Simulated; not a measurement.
In plane-wave PAW HSE06, LaAlO₃ in the cubic perovskite structure (Pm-3m) relaxes to a = 3.776 Å. Al has 6 nearest neighbours from 1.89 Å (octahedral); La has 12 nearest neighbours from 2.67 Å (cuboctahedral).

It is gapped at this level: 4.88 eV (indirect). The valence maximum lies at R and the conduction minimum at Γ.

An equation-of-state fit gives a bulk modulus of 213 GPa. Bader charges are Al +2.59, La +2.21, O -1.60 e.

Measured, for comparison: a (Å) 3.810 [high temperature; as given in Fedwa El-Mellouhi, Edward N. Brothers, Melissa J. Lucero et al., Physical Review B (2013), arXiv:1211.6371] against 3.776. The calculation is for a static lattice.

This is a known high-temperature phase of the composition, computed here at zero pressure and temperature. The HSE06 relaxation kept the symmetry of its start; its stability against distortions is not shown here. The hybrid was solved on a coarse mesh, the path and, where they were found, the r²SCAN edge points; its band edges are the extreme levels among these. Scalar-relativistic: spin–orbit coupling is off unless named, which matters more the heavier the elements.

Potentials: the later of the program's two PAW sets.
